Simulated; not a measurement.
In plane-wave PAW r²SCAN, CeO$_{2}$ in the fluorite structure (Fm-3m) relaxes to a = 5.437 Å. Ce has 8 nearest neighbours from 2.35 Å (cubic); O has 4 nearest neighbours from 2.35 Å (tetrahedral). Against the elements it lies at -3690 meV/atom, with no fitted shifts.

The Kohn–Sham gap is 2.20 eV (indirect). The valence maximum lies on the K–Γ line, 29 % of the way from K and the conduction minimum at L (4 equivalent valleys). Gap from r²SCAN with spin–orbit coupling: 2.12 eV. The electron mass is 1.4, 11, 11 mₑ (principal values). The hole mass is 1.1, 1.4, 2.0 mₑ (principal values). The magnetic state found is non-magnetic (starting moments vanished).

An equation-of-state fit gives a bulk modulus of 191 GPa. The relaxed-ion elastic constants in GPa are C11 = 364, C12 = 106, C44 = 55.2. The elastic constants imply a Debye temperature near 466 K. Perturbation theory gives ε∞ = 6.94. Letting the ions move raises it to ε0 = 28.5. Born charges are Ce +5.73, O -2.86 e. The phonon dispersion is stable (no imaginary branch). Without the LO–TO term the highest mode at Γ lies at 436 cm^-1. Bader charges are Ce +2.40, O -1.20 e.

Measured, for comparison: a (Å) 5.391 [0 K or low temperature; 0 K; as given in arXiv:2411.06536] against 5.437; B₀ (GPa) 220 [room temperature; as given in High Pressure Brillouin Spectroscopy and X-ray Diffraction of Cerium Dioxide, PMC8269805] against 191; ε∞ 5.31 [temperature not stated; as given in Toward a consistent prediction of defect chemistry in CeO2 (PMC9835833)] against 6.94. The calculation is for a static lattice.

Symmetry was held in the r²SCAN relaxation. The workflow began spin-polarised and lost its moments. The volume moved by -22 % from the start of the relaxation. The 4f shell is in the valence. No Hubbard U is applied. The references are the lowest solids computed at this level, not always the standard phases (solids in place of the gases). Spin–orbit coupling is left out wherever it is not named.

Potentials: the later of the program's two PAW sets.
